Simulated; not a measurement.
# C3H5ClO: single points with varied inputs, part 2 of 2

Gaussian basis; the settings change from run to run. The steps go on from the part before.

### Step 7. wB97/6-31G

in.yaml

```yaml
crystal:
  periodic: [false, false, false]
  atoms:
    - {symbol: C, position_ang: [-1.015368, -0.692538, -0.974354]}
    - {symbol: C, position_ang: [-0.346917, -0.556285, 0.158508]}
    - {symbol: C, position_ang: [0.369706, 0.659052, 0.656098]}
    - {symbol: O, position_ang: [1.691753, 0.393122, 0.951455]}
    - {symbol: Cl, position_ang: [0.227415, 2.049876, -0.495566]}
    - {symbol: H, position_ang: [-1.121999, 0.129588, -1.671642]}
    - {symbol: H, position_ang: [-1.479453, -1.637254, -1.231133]}
    - {symbol: H, position_ang: [-0.254055, -1.394013, 0.846837]}
    - {symbol: H, position_ang: [-0.081591, 1.029276, 1.577328]}
    - {symbol: H, position_ang: [2.093511, -0.032025, 0.185470]}
basis:
  gaussian: {orbitals: 6-31G}
hamiltonian: {xc: {name: wB97}}
output: {forces: true}
```

Launch:

```bash
$ dft run in.yaml --threads 4 --pin off --events-out ev --progress --plain --max-ram 10444MiB
```

Output (excerpt; [...] marks lines left out):

```text
Functional definition: wB97
  name "wB97"
  cite "Chai & Head-Gordon, J. Chem. Phys. 128, 084106 (2008) doi:10.1063/1.2834918"
  cite "Becke, J. Chem. Phys. 107, 8554 (1997) doi:10.1063/1.475007"
[...]
  # The coefficients of nought are those of the uniform gas.
[...]
      + integral(e_c_pw_opposite_spin*poly(b97_u_opposite, 1, cos1, cos2, cos3, cos4))
756 factors; integrals over basis functions are off by at most 2.4e-4 eV
327 factors; integrals over basis functions are off by at most 1.5e-5 eV
[...]
mean field -17757.64363637 eV, -652.5813670734 hartree, gradient 2.4e-5 eV, S^2 0.000000; 0 other end points of the search recorded, 0 dependent functions left out
[...]
reference -17757.64362977 eV, -652.5813668307 hartree; 24, 24 occupied and 35, 35 virtual orbitals, 756 factors
Total energy: -17757.64362977 eV, -652.5813668307 hartree
Atom 0 at    -1.015368    -0.692538    -0.974354 Å, force    -0.249793    -0.050211    -0.401556 eV/Å
Atom 1 at    -0.346917    -0.556285     0.158508 Å, force     0.231841    -0.204846     0.371409 eV/Å
Atom 2 at     0.369706     0.659052     0.656098 Å, force    -1.286891    -0.186456     0.900601 eV/Å
Atom 3 at     1.691753     0.393122     0.951455 Å, force     0.835458    -0.103766     0.409182 eV/Å
Atom 4 at     0.227415     2.049876    -0.495566 Å, force    -0.040581     0.946740    -0.802112 eV/Å
Atom 5 at    -1.121999     0.129588    -1.671642 Å, force    -0.063132     0.044001    -0.123637 eV/Å
Atom 6 at    -1.479453    -1.637254    -1.231133 Å, force    -0.069367    -0.064016    -0.067305 eV/Å
Atom 7 at    -0.254055    -1.394013     0.846837 Å, force     0.010040    -0.057328     0.071963 eV/Å
Atom 8 at    -0.081591     1.029276     1.577328 Å, force     0.007844    -0.021319     0.005788 eV/Å
Atom 9 at     2.093511    -0.032025     0.185470 Å, force     0.624581    -0.302799    -0.364333 eV/Å
Dipole moment:    -0.160229    -0.549429    -0.104123 e Å
```

Run time: 1.4 s. Hardware: 4 threads of Intel Xeon at 2.80GHz, shared host.

Largest force 1.582 eV/Å, dipole 2.79 D.

### Step 8. r2SCANh/def2-TZVP

Edit in.yaml of step 7 so:

```diff
@@ -14,4 +14,4 @@
 basis:
-  gaussian: {orbitals: 6-31G}
-hamiltonian: {xc: {name: wB97}}
+  gaussian: {orbitals: def2-TZVP}
+hamiltonian: {xc: {name: r2SCANh}}
 output: {forces: true}
```

The command is unchanged.

Output (excerpt; [...] marks lines left out):

```text
Functional definition: r2SCANh
  name "r2SCANh"
  cite "Bursch, Neugebauer, Ehlert & Grimme, J. Chem. Phys. 156, 134105 (2022) doi:10.1063/5.0086040"
  cite "Furness, Kaplan, Ning, Perdew & Sun, J. Phys. Chem. Lett. 11, 8208 (2020) doi:10.1021/acs.jpclett.0c02405"
  cite "Furness, Kaplan, Ning, Perdew & Sun, J. Phys. Chem. Lett. 11, 9248 (2020) doi:10.1021/acs.jpclett.0c03077"
  parent r2scan
[...]
1167 factors; their error is unknown
[...]
mean field -17759.83674140 eV, -652.6619621968 hartree, gradient 6.3e-5 eV, S^2 0.000000; 0 other end points of the search recorded, 0 dependent functions left out
[...]
reference -17759.83675086 eV, -652.6619625445 hartree; 24, 24 occupied and 167, 167 virtual orbitals, 1167 factors
Total energy: -17759.83675086 eV, -652.6619625445 hartree
Atom 0 at    -1.015368    -0.692538    -0.974354 Å, force    -0.044760    -0.012828    -0.069358 eV/Å
Atom 1 at    -0.346917    -0.556285     0.158508 Å, force     0.000289    -0.048780     0.003848 eV/Å
Atom 2 at     0.369706     0.659052     0.656098 Å, force    -0.133881    -0.095123     0.145388 eV/Å
Atom 3 at     1.691753     0.393122     0.951455 Å, force     0.115283    -0.015743     0.058374 eV/Å
Atom 4 at     0.227415     2.049876    -0.495566 Å, force    -0.003543     0.149840    -0.118843 eV/Å
Atom 5 at    -1.121999     0.129588    -1.671642 Å, force     0.005694    -0.053014     0.043105 eV/Å
Atom 6 at    -1.479453    -1.637254    -1.231133 Å, force     0.028311     0.051979     0.018224 eV/Å
Atom 7 at    -0.254055    -1.394013     0.846837 Å, force     0.003968     0.040156    -0.022477 eV/Å
Atom 8 at    -0.081591     1.029276     1.577328 Å, force     0.037287    -0.012913    -0.037000 eV/Å
Atom 9 at     2.093511    -0.032025     0.185470 Å, force    -0.008648    -0.003576    -0.021262 eV/Å
Dipole moment:    -0.088372    -0.447022    -0.048974 e Å
```

Run time: 3 s. Hardware: 4 threads of Intel Xeon at 2.80GHz, shared host; peak memory 0.49 GiB.

Largest force 0.219 eV/Å, dipole 2.20 D.

### Step 9. SVWN5/6-31G*

Set apart from the defaults: unrestricted orbitals.

Edit in.yaml of step 8 so:

```diff
@@ -14,4 +14,4 @@
 basis:
-  gaussian: {orbitals: def2-TZVP}
-hamiltonian: {xc: {name: r2SCANh}}
-output: {forces: true}
+  gaussian: {orbitals: "6-31G*"}
+magnetization: {spin_polarized: true, initial_magnetization: 0}
+hamiltonian: {xc: {name: SVWN5}}
```

Same command.

Output:

```text
Functional definition: SVWN5
  name "SVWN5"
  cite "Dirac, Proc. Camb. Phil. Soc. 26, 376 (1930) doi:10.1017/S0305004100016108"
  cite "Slater, Phys. Rev. 81, 385 (1951) doi:10.1103/PhysRev.81.385"
  cite "Vosko, Wilk & Nusair, Can. J. Phys. 58, 1200 (1980) doi:10.1139/p80-159"
  exchange = slater_x
  correlation = vwn5_c
1079 factors; their error is unknown
mean field evaluation 1: about -17668.4544 eV, gradient 4.2e1 eV
mean field evaluation 2: about -17657.6347 eV, gradient 6.6e1 eV
mean field evaluation 4: about -17676.1648 eV, gradient 3.3e0 eV
mean field evaluation 8: about -17676.2172 eV, gradient 1.6e-1 eV
mean field evaluation 16: about -17676.1448 eV, gradient 3.0e-4 eV
mean field -17676.14475377 eV, -649.5863383797 hartree, gradient 2.7e-5 eV, S^2 0.000000; 0 other end points of the search recorded, 0 dependent functions left out
reference -17676.14477530 eV, -649.5863391712 hartree; 24, 24 occupied and 65, 65 virtual orbitals, 1079 factors
Total energy: -17676.14477530 eV, -649.5863391712 hartree
```

Wall time 0.5 s (4 threads of Intel Xeon at 2.80GHz, shared host).

⟨S²⟩ 0.000.

### Step 10. wB97X-V/cc-pVTZ

Options: atoms shaken by 0.03 Å, a point charge of 1.00 e beside it, the search for lower states set to light.

in.yaml

```yaml
crystal:
  periodic: [false, false, false]
  atoms:
    - {symbol: C, position_ang: [-1.046229, -0.671804, -0.993204]}
    - {symbol: C, position_ang: [-0.305716, -0.596308, 0.171224]}
    - {symbol: C, position_ang: [0.360543, 0.681233, 0.678507]}
    - {symbol: O, position_ang: [1.725720, 0.389054, 0.985008]}
    - {symbol: Cl, position_ang: [0.214848, 2.014879, -0.482446]}
    - {symbol: H, position_ang: [-1.106133, 0.170120, -1.714014]}
    - {symbol: H, position_ang: [-1.445182, -1.631154, -1.251225]}
    - {symbol: H, position_ang: [-0.225361, -1.416648, 0.881968]}
    - {symbol: H, position_ang: [-0.071492, 0.996492, 1.580105]}
    - {symbol: H, position_ang: [2.045063, -0.027235, 0.222102]}
basis:
  gaussian: {orbitals: cc-pVTZ, point_charges: [{charge: 1.00, position_ang: [5.001, 0.684, 0.221]}]}
hamiltonian: {xc: {name: wB97X-V}}
scf: {lower_state_search: light}
output: {forces: true}
```

Launched as before.

Output (excerpt; [...] marks lines left out):

```text
Functional definition: wB97X-V
  name "wB97X-V"
  cite "Mardirossian & Head-Gordon, Phys. Chem. Chem. Phys. 16, 9904 (2014) doi:10.1039/C3CP54374A"
  cite "Becke, J. Chem. Phys. 107, 8554 (1997) doi:10.1063/1.475007"
  cite "Vydrov & Van Voorhis, J. Chem. Phys. 133, 244103 (2010) doi:10.1063/1.3521275"
[...]
      + integral(e_c_pw_opposite_spin*poly(b97_u_opposite, cos0, cos1)) + vv10(b, c)
1247 factors; their error is unknown
288 factors; integrals over basis functions are off by at most 1.5e-5 eV
[...]
mean field -17760.37317132 eV, -652.6816756326 hartree, gradient 1.1e-5 eV, S^2 0.000000; 0 other end points of the search recorded, 0 dependent functions left out
[...]
reference -17760.37316960 eV, -652.6816755693 hartree; 24, 24 occupied and 200, 200 virtual orbitals, 1247 factors
Total energy: -17760.37316960 eV, -652.6816755693 hartree
Atom 0 at    -1.046229    -0.671804    -0.993204 Å, force     2.296948     0.530809     2.080011 eV/Å
Atom 1 at    -0.305716    -0.596308     0.171224 Å, force    -1.655646     1.003803    -2.169162 eV/Å
Atom 2 at     0.360543     0.681233     0.678507 Å, force     0.573223    -1.618560    -1.149188 eV/Å
Atom 3 at     1.725720     0.389054     0.985008 Å, force    -0.651763     1.343982     1.408563 eV/Å
Atom 4 at     0.214848     2.014879    -0.482446 Å, force     0.240096     0.312085    -0.009423 eV/Å
Atom 5 at    -1.106133     0.170120    -1.714014 Å, force    -0.130461    -0.680232     0.717416 eV/Å
Atom 6 at    -1.445182    -1.631154    -1.251225 Å, force    -0.439628    -0.303983    -0.243510 eV/Å
Atom 7 at    -0.225361    -1.416648     0.881968 Å, force    -0.057828    -0.080372    -0.228543 eV/Å
Atom 8 at    -0.071492     0.996492     1.580105 Å, force    -0.604527     0.598109     1.281108 eV/Å
Atom 9 at     2.045063    -0.027235     0.222102 Å, force     0.539533    -1.208079    -1.809123 eV/Å
Dipole moment:    -0.456931    -0.391749    -0.141888 e Å
```

It took 5.5 s on 4 threads of Intel Xeon at 2.80GHz, shared host; peak memory 0.73 GiB.

Largest force 3.144 eV/Å, dipole 2.97 D.

### Step 11. All runs side by side

| level | charge | multiplicity | geometry | functions | energy (eV) | time |
| --- | --- | --- | --- | --- | --- | --- |
| revPBE/def2-TZVPD | 0 | 1 | scaled, point charge | 242 | -17753.161 | 2.9 s |
| PBE/ANO-RCC-VTZP | 0 | 1 | shaken | 224 | -17793.932 | 3.9 s |
| wB97/aug-cc-pVDZ | 0 | 1 | relaxed | 164 | -17761.447 | 3.4 s |
| SVWN5/cc-pVDZ | -1 | 2 | relaxed | 99 | -17675.205 | 1.1 s |
| HF/6-31G | 0 | 3 | relaxed | 59 | -17703.497 | 0.6 s |
| wB97/6-31G | 0 | 1 | relaxed | 59 | -17757.644 | 1.4 s |
| r2SCANh/def2-TZVP | 0 | 1 | relaxed | 191 | -17759.837 | 3 s |
| SVWN5/6-31G* | 0 | 1 | relaxed | 89 | -17676.145 | 0.5 s |
| wB97X-V/cc-pVTZ | 0 | 1 | shaken, point charge | 224 | -17760.373 | 5.5 s |

### Step 12. What came out

This closing draws on all 2 parts.

| quantity | value |
| --- | --- |
| runs | 9 |
| quickest | SVWN5/6-31G*, 0.5 s |
| slowest | wB97X-V/cc-pVTZ, 5.5 s |
| spread of total energies, same state and geometry | 85.3 eV |
| dipole, same state and geometry | 2.20 to 2.79 D |

In words: Run time spans a factor of 11, from SVWN5/6-31G* to wB97X-V/cc-pVTZ. The jobs differ in tasks and options as well as level. The totals spread over 85 eV; they can't be compared across methods or bases. At the PBE0-D4/def2-TZVP geometry and in the same state, the sound runs without point charges leave forces up to 1.58 eV/Å (wB97/6-31G), against 5.0 eV/Å where the atoms were moved.
